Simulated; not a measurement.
# Rb, first-principles data

Rb:
```
Rb
1.0
   -2.87376     2.87376     2.87376
    2.87376    -2.87376     2.87376
    2.87376     2.87376    -2.87376
Rb
1
Direct
  0.00000   0.00000   0.00000
```

Space group Im-3m (No. 229), bcc (W type); conventional cell a = 5.7475 Å, b = 5.7475 Å, c = 5.7475 Å, α = 90.00°, β = 90.00°, γ = 90.00°.

Method: DFT-r²SCAN with PAW potentials. The cell and atoms are relaxed at this level. Other levels are named where they apply.

### Cell and energy

- Volume per atom = 94.93 Å³
- Density = 1.49 g/cm³

### Electronic structure

* **Electronic character**: metallic (no gap)
* **Density of states at the Fermi level**: 0.86 states/eV per atom (mean over ±0.08 eV)
* **Gap with spin–orbit coupling**: none (metallic)

### Mechanics

- Bulk modulus (Birch–Murnaghan fit): 2.6 GPa
- Pressure derivative B′: 3.7
- Elastic constants (relaxed ions, GPa): C11 = 3.0, C12 = 2.4, C44 = 1.8
- Mechanical stability: stable (all eigenvalues of C positive)
- Hill bulk and shear moduli: 2.6 and 0.9 GPa
- Young's modulus: 2.5 GPa
- Poisson's ratio: 0.34
- Debye temperature from the elastic constants: 57.3 K

Measured values beside these (the calculation is for a static lattice, so differences also hold thermal and zero-point effects unless the basis says static lattice):

| quantity | measured | r²SCAN | basis and source |
|---|---|---|---|
| a (Å) | 5.576 | 5.748 | static lattice; 0 K; as given in Gábor I. Csonka, John P. Perdew, Adrienn Ruzsinszky et al., Physical Review B (2009), arXiv:0903.4037 |
| B₀ (GPa) | 2.9 | 2.6 | static lattice; 0 K; corrected for temperature and zero-point phonon effects; sources disagree; as given in H. Levämäki, M. P. J. Punkkinen, K. Kokko et al., Physical Review B (2014), arXiv:1402.3671 |
| C11 (GPa) | 3.4 | 3.0 | temperature not stated; as given in arXiv:1601.06701 |
| C12 (GPa) | 2.9 | 2.4 | temperature not stated; as given in arXiv:1601.06701 |
| C44 (GPa) | 2.2 | 1.8 | temperature not stated; as given in arXiv:1601.06701 |

The cell was relaxed with r²SCAN under the symmetry of its start. As this level gives no gap, shear constants depend on the k-mesh and smearing (Fermi–Dirac, 0.1 eV here). Scalar-relativistic: spin–orbit coupling is off unless named, which matters more the heavier the elements.

Potentials: the earlier of the program's two PAW sets. The files were generated under PBE; for other functionals the program regenerates the frozen cores, and for LDA and PBEsol the local potential too.
